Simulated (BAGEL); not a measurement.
# CClF3 (SMILES FC(F)(F)Cl): B3LYP/cc-pVTZ (density fitting with cc-pvtz-jkfit)

Aim: the energy difference between two shapes of CClF3 at B3LYP/cc-pVTZ (density fitting with cc-pvtz-jkfit), from 2 runs. 

Program for the calculation: BAGEL 1.2.2.

2 further runs of the same task are left out: 1 that didn't finish, 1 set aside as unsound or not needed.

**Experimental background.**

From NIST CCCBDB, for the gas: dipole moment 0.5 D.

How close the calculation comes is told below.

### 1 The structure to begin with

CClF3: 5 atoms, total charge 0, spin state singlet. SMILES: `FC(F)(F)Cl`. The coordinates come from a PBE0-D4/def2-TZVP relaxation.

Bond lengths: F1–C2 1.322 Å, C2–F3 1.322 Å, C2–F4 1.322 Å, C2–Cl5 1.756 Å. Angles: F1–C2–F3 108.7°, F1–C2–F4 108.7°, F1–C2–Cl5 110.2°, F3–C2–F4 108.7°, F3–C2–Cl5 110.2°, F4–C2–Cl5 110.2°.

### 2 Energy and forces at B3LYP/cc-pVTZ (density fitting with cc-pvtz-jkfit)

The input, calc.json:

```json
{ "bagel": [

{
  "title": "molecule",
  "basis": "cc-pvtz.json",
  "df_basis": "cc-pvtz-jkfit",
  "angstrom": "true",
  "geometry": [
    { "atom": "F", "xyz": [    0.213700,    0.019100,    1.326100 ] },
    { "atom": "C", "xyz": [   -0.002200,   -0.082500,    0.026100 ] },
    { "atom": "F", "xyz": [   -1.249600,   -0.474600,   -0.167100 ] },
    { "atom": "F", "xyz": [    0.811700,   -0.999000,   -0.468500 ] },
    { "atom": "Cl", "xyz": [    0.276300,    1.463300,   -0.758000 ] }
  ]
},
{
  "title": "force",
  "method": [
    {
      "title": "ks",
      "xc_func": "b3lyp"
    }
  ]
}

]}
```

The basis set cc-pVTZ is read from a file made from the Basis Set Exchange's data (not shown).

The run is started by

```bash
BAGEL_NUM_THREADS=1 BAGEL calc.json > calc.out
```

Standard output:

```text
* using 1 threads per process

  ===============================================================
  ===============================================================

  *** Geometry ***

  { "atom" : "F", "xyz" : [      0.403834,      0.036094,      2.505966 ] },
  { "atom" : "C", "xyz" : [     -0.004157,     -0.155902,      0.049322 ] },
  { "atom" : "F", "xyz" : [     -2.361402,     -0.896864,     -0.315773 ] },
  { "atom" : "F", "xyz" : [      1.533891,     -1.887836,     -0.885337 ] },
  { "atom" : "Cl", "xyz" : [      0.522131,      2.765236,     -1.432412 ] },

  Number of auxiliary basis functions:      437

  Since a DF basis is specified, we compute 2- and 3-index integrals:
    o Being stored without compression. Storage requirement is 0.083 GB

  Number of basis functions:      154
  Number of electrons      :       50

    * METHOD: MOLECULE                             0.29

  The gradients will be computed analytically.

  *** Kohn-Sham DFT ***

    * Removing 9038 points whose weight is below 1.00e-10
    * Grid points: 65492

  === Nuclear Repulsion ===
   251.2286251772

       - DIIS with orbital gradients will be used.

  === KS iteration (b3lyp / cc-pvtz.json) ===
      0       -743.62167788          0.12928309           0.48
      1       -763.37448989          0.14262308           0.48
      2       -774.68034877          0.14270079           0.48
      3       -794.23074067          0.05965872           0.49
      4       -797.79811995          0.01650431           0.49
      5       -797.96593096          0.00487208           0.48
      6       -797.99304071          0.00216538           0.47
      7       -797.99901258          0.00030225           0.47
      8       -797.99907855          0.00003789           0.47
      9       -797.99907972          0.00000875           0.48
     10       -797.99907981          0.00000288           0.48
     11       -797.99907982          0.00000110           0.49
     12       -797.99907982          0.00000026           0.49
     13       -797.99907982          0.00000008           0.50
     14       -797.99907982          0.00000003           0.49
     15       -797.99907982          0.00000000           0.48
    * SCF iteration converged.

    * Permanent dipole moment:
           (   -0.018945,    -0.104766,     0.053066) a.u.

  * Nuclear energy gradient

    o Atom   0
        x         -0.0014059287
        y         -0.0005877874
        z         -0.0085604801
    o Atom   1
        x          0.0001907566
        y          0.0009580275
        z         -0.0004587123
    o Atom   2
        x          0.0081602726
        y          0.0026388763
        z          0.0012240713
    o Atom   3
        x         -0.0053085472
        y          0.0060624097
        z          0.0031880512
    o Atom   4
        x         -0.0016513182
        y         -0.0090971740
        z          0.0046177336
  * Gradient computed with                              5.95

    * METHOD: FORCE                               14.17

  ===============================================================
```

Wall time 15 s (1 thread of Arm Neoverse V1, shared host); peak memory 1.2 GiB.

### 3 The distorted shape, same level

The input, input.json:

```json
{ "bagel" : [

{
  "title" : "molecule",
  "basis" : "cc-pvtz.json",
  "df_basis" : "cc-pvtz-jkfit",
  "angstrom" : "true",
  "geometry" : [
    { "atom" : "F", "xyz" : [    0.225118,    0.022618,    1.265590 ] },
    { "atom" : "C", "xyz" : [    0.034639,   -0.082086,    0.015141 ] },
    { "atom" : "F", "xyz" : [   -1.202853,   -0.453996,   -0.194151 ] },
    { "atom" : "F", "xyz" : [    0.857642,   -0.988691,   -0.466551 ] },
    { "atom" : "Cl", "xyz" : [    0.261273,    1.440315,   -0.737553 ] }
  ]
},
{
  "title" : "force",
  "method" : [
    {
      "title" : "ks",
      "xc_func" : "b3lyp"
    }
  ]
}

]}
```

The basis set cc-pVTZ is read from a file made from the Basis Set Exchange's data (not shown).

The run is started by

```bash
BAGEL_NUM_THREADS=1 BAGEL input.json > input.out
```

Standard output:

```text
* using 1 threads per process

  ===============================================================
  ===============================================================

  *** Geometry ***

  { "atom" : "F", "xyz" : [      0.425411,      0.042742,      2.391618 ] },
  { "atom" : "C", "xyz" : [      0.065458,     -0.155120,      0.028612 ] },
  { "atom" : "F", "xyz" : [     -2.273063,     -0.857928,     -0.366892 ] },
  { "atom" : "F", "xyz" : [      1.620708,     -1.868355,     -0.881654 ] },
  { "atom" : "Cl", "xyz" : [      0.493734,      2.721801,     -1.393773 ] },

  Number of auxiliary basis functions:      437

  Since a DF basis is specified, we compute 2- and 3-index integrals:
    o Being stored without compression. Storage requirement is 0.083 GB

  Number of basis functions:      154
  Number of electrons      :       50

    * METHOD: MOLECULE                             0.30

  The gradients will be computed analytically.

  *** Kohn-Sham DFT ***

    * Removing 9219 points whose weight is below 1.00e-10
    * Grid points: 65311

  === Nuclear Repulsion ===
   256.5085234485

       - DIIS with orbital gradients will be used.

  === KS iteration (b3lyp / cc-pvtz.json) ===
      0       -743.23395859          0.13269190           0.50
      1       -761.84091613          0.14842293           0.49
      2       -765.32224400          0.13915477           0.47
      3       -791.75535709          0.06668734           0.47
      4       -797.63131656          0.01756982           0.48
      5       -797.70649493          0.01806094           0.48
      6       -797.98336949          0.00315593           0.48
      7       -797.99149862          0.00109242           0.48
      8       -797.99218619          0.00058007           0.48
      9       -797.99249386          0.00012465           0.49
     10       -797.99250766          0.00002814           0.51
     11       -797.99250815          0.00001954           0.50
     12       -797.99250847          0.00000587           0.51
     13       -797.99250850          0.00000168           0.53
     14       -797.99250850          0.00000091           0.50
     15       -797.99250850          0.00000036           0.49
     16       -797.99250850          0.00000013           0.48
     17       -797.99250850          0.00000004           0.49
     18       -797.99250850          0.00000002           0.50
     19       -797.99250850          0.00000001           0.49
    * SCF iteration converged.

    * Permanent dipole moment:
           (   -0.030446,    -0.098975,    -0.020612) a.u.

  * Nuclear energy gradient

    o Atom   0
        x         -0.0109776304
        y         -0.0017060413
        z         -0.0642740175
    o Atom   1
        x          0.0052082657
        y          0.0028916106
        z          0.0278451750
    o Atom   2
        x          0.0270345290
        y          0.0172226319
        z          0.0058816485
    o Atom   3
        x         -0.0109235193
        y          0.0147026958
        z          0.0104894833
    o Atom   4
        x         -0.0103609724
        y         -0.0331455131
        z          0.0200711750
  * Gradient computed with                              5.92

    * METHOD: FORCE                               16.26

  ===============================================================
```

Run time: 17 s. Hardware: 1 thread of Arm Neoverse V1, shared host; peak memory 1.2 GiB.

### 4 Outcome

Level: B3LYP/cc-pVTZ (density fitting with cc-pvtz-jkfit).

| quantity | value |
| --- | --- |
| first shape: total energy | -797.99908 Eh |
| first shape: dipole moment | 0.30 D |
| first shape: largest force on an atom | 0.531 eV/Å |
| distorted shape: total energy | -797.99251 Eh |
| distorted shape: dipole moment | 0.27 D |
| distorted shape: largest force on an atom | 3.354 eV/Å |
| energy change with the atoms displaced | 0.179 eV |

**Reading.** With the atoms displaced the energy rises by 0.18 eV (4.1 kcal/mol). The first shape isn't relaxed at this level, so the change isn't measured from a minimum. The largest force (first shape) is 0.53 eV/Å: the shape isn't a stationary point for this species at this level. The measured dipole moment is 0.50 D (NIST CCCBDB); the computed value is 0.20 D (40 %) too low.
